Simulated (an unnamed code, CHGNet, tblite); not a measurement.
## 2H WS2, lattice parameter a

Reference value: 3.153 Å (measured, 300 K, not corrected to a static lattice; as tabulated in arXiv:1605.07067).

**Question.** What do GFN2-xTB, CHGNet-r²SCAN, LDA, PBE, PBEsol-D3(BJ), r²SCAN+SOC, r²SCAN+rVV10, HSE06-D3(BJ), PBE0 give, and how far is each from the reference?

**Answer.** 
| level (code) | value (Å) | difference (%) |
|---|---|---|
| GFN2-xTB (tblite) | 3.207 | +1.71 |
| CHGNet-r²SCAN | 3.181 | +0.89 |
| LDA (unnamed code) | 3.127 | -0.82 |
| PBE (unnamed code) | 3.188 | +1.11 |
| PBEsol-D3(BJ) (unnamed code) | 3.115 | -1.21 |
| r²SCAN+SOC (unnamed code) | 3.181 | +0.89 |
| r²SCAN+rVV10 (unnamed code) | 3.170 | +0.54 |
| HSE06-D3(BJ) (unnamed code) | 3.120 | -1.05 |
| PBE0 (unnamed code) | 3.157 | +0.13 |

The reference is not for a static lattice or low temperature, so close values are not ranked against it. Off by more than 1.25 %, or 1.75 % on the side where a correction would as a rule narrow the miss (bounds picked here): GFN2-xTB (+1.71 %).

The reference isn't brought to a static lattice, while the calculations are for one, so the differences are not the levels' errors alone. The crystal itself was run without spin with LDA, PBE, PBEsol-D3(BJ), r²SCAN+rVV10, PBE0; a magnetic state was not tried in these runs. Density-functional levels without +SOC have no spin–orbit coupling. GFN2-xTB: the method was fitted mainly to molecules. GFN2-xTB: the run uses a supercell at the zone centre in place of a k mesh. LDA: LDA has no dispersion term either, though it tends to give short spacings of layers, chains or molecules. CHGNet-r²SCAN, PBE, r²SCAN+SOC, PBE0: for a layered or molecular solid the relaxed cell lies over 5 % above the published volume, where the minimum can be shallow. PBE, r²SCAN+SOC, PBE0: the cell comes from a level without a dispersion term, which matters for the spacing of layers, chains or molecules. Cutoffs and k meshes differ between the levels. The unnamed code's density-functional and Hartree–Fock values are scalar-relativistic unless marked +SOC, with PAW data made under PBE.

Machine-learned potentials (CHGNet-r²SCAN) are trained on DFT data: a solid inside that data is no test of them.

Differences are worked out from the printed values.

The unnamed code is a program for electronic structure.
